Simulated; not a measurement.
# Property card for Nb3Sn

Nb₃Sn (A15 (Cr3Si type), space group No. 223), a = b = c = 5.221 Å, α = β = γ = 90.00°.

Space group Pm-3n (No. 223), A15 (Cr3Si type); conventional cell a = 5.2208 Å, b = 5.2208 Å, c = 5.2208 Å, α = 90.00°, β = 90.00°, γ = 90.00°.

Method: LDA in a plane-wave PAW code. Structure relaxed to zero pressure with the same functional. Other levels are named where they apply.

**Cell and energy**

- Volume per atom = 17.79 Å³
- Density = 9.28 g/cm³
- Formation energy from the elements (no fitted shifts) = -0.21 eV/atom

**Electronic structure**

Electronic character: metallic (no gap)
Density of states at the Fermi level: 2.0 states/eV per atom (mean over ±0.08 eV)

**Mechanics**

- Bulk modulus (Birch–Murnaghan fit) = 185 GPa
- Pressure derivative B′ = 4.2
- Elastic constants (relaxed ions, GPa) = C11 = 282, C12 = 137, C44 = 35.5
- Mechanical stability = stable (all eigenvalues of C positive)
- Hill bulk and shear moduli = 186 and 47.5 GPa
- Young's modulus = 131 GPa
- Poisson's ratio = 0.38
- Debye temperature from the elastic constants = 291 K

**Phonons**

- Highest zone-centre frequency = 26.4 meV
- Zone-centre stability = no imaginary mode at Γ

Measured values beside these (the calculation is for a static lattice, so differences also hold thermal and zero-point effects unless the basis says static lattice):

| quantity | measured | LDA | basis and source |
|---|---|---|---|
| a (Å) | 5.289 | 5.221 | temperature not stated; as given in arXiv:2406.00817 |
| B₀ (GPa) | 165 | 185 | 0 K or low temperature; 4 K; as given in Z. W. Lu, Barry M. Klein, Physical Review Letters (1997), arXiv:cond-mat/9704251 |
| K_Hill (GPa) | 160 | 186 | room temperature; 300 K; as given in Z. W. Lu, Barry M. Klein, Physical Review Letters (1997), arXiv:cond-mat/9704251 |
| C44 (GPa) | 39.6 | 35.5 | room temperature; 300 K; as given in Z. W. Lu, Barry M. Klein, Physical Review Letters (1997), arXiv:cond-mat/9704251 |
| ΔH_f (eV/atom) | -0.16 | -0.21 | room temperature; 298 K; as given in Amanda Wang, Ryan Kingsbury, Matthew McDermott et al., Scientific Reports (2021), doi:10.1038/s41598-021-94550-5 |

The LDA relaxation kept the symmetry of its start. No spin polarisation was allowed. As this level gives no gap, shear constants depend on the k-mesh and smearing (Fermi–Dirac, 0.1 eV here). As this level gives no gap, phonon frequencies hold no LO–TO term and depend on the k-mesh and smearing (Fermi–Dirac, 0.1 eV here). The references are the lowest solids computed at this level, not always the standard phases. Spin–orbit coupling is left out wherever it is not named.

Potentials: the later of the program's two PAW sets.
